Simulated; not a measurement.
With DFT-r²SCAN+D4 with PAW potentials, GaS in the hexagonal phase (P6_3/mmc; Ga on 4f, S on 4f) relaxes to a = 3.580 Å, c = 15.591 Å. Ga has 3 nearest neighbours from 2.33 Å (trigonal pyramidal); S has 3 nearest neighbours from 2.33 Å (trigonal pyramidal). Its formation energy from the elements is -0.78 eV/atom, with no fitted shifts.

The Kohn–Sham gap is 1.92 eV (indirect). The valence maximum lies at Γ and the conduction minimum at M (3 equivalent valleys). HSE06 on the same cell gives 2.34 eV. Gap from r²SCAN+D4 with spin–orbit coupling: 1.92 eV. The electron mass is 0.26, 0.78, 4.1 mₑ (principal values). The hole mass is 0.18, 3.6, 3.6 mₑ (principal values).

The bulk modulus is 26.6 GPa. The relaxed-ion elastic constants in GPa are C11 = 123, C12 = 32.1, C13 = 9.3, C33 = 35.1, C44 = 9.3. The elastic constants imply a Debye temperature near 283 K. Perturbation theory gives ε∞ = 6.35 (xx = yy), 4.89 (zz). Letting the ions move raises it to ε0 = 9.35 (xx = yy), 5.35 (zz). Born charges are Ga +1.83, S -1.83 e. The phonon dispersion is stable (no imaginary branch). Without the LO–TO term the highest mode at Γ lies at 366 cm^-1. Bader charges are Ga +0.88, S -0.88 e.

Measured, for comparison: gap (eV) 2.50 [compiled measured gap; temperature not stated; as given in Manish Kothakonda, Aaron D. Kaplan, Eric B. Isaacs et al., ACS Materials Au (2022), arXiv:2208.02841] against 1.92 (1.92 with spin–orbit coupling); HSE06 2.34. The calculation is for a static lattice.

Symmetry was held in the r²SCAN+D4 relaxation. The references are the lowest solids computed at this level, not always the standard phases. Scalar-relativistic: spin–orbit coupling is off unless named, which matters more the heavier the elements.

Potentials: the later of the program's two PAW sets.
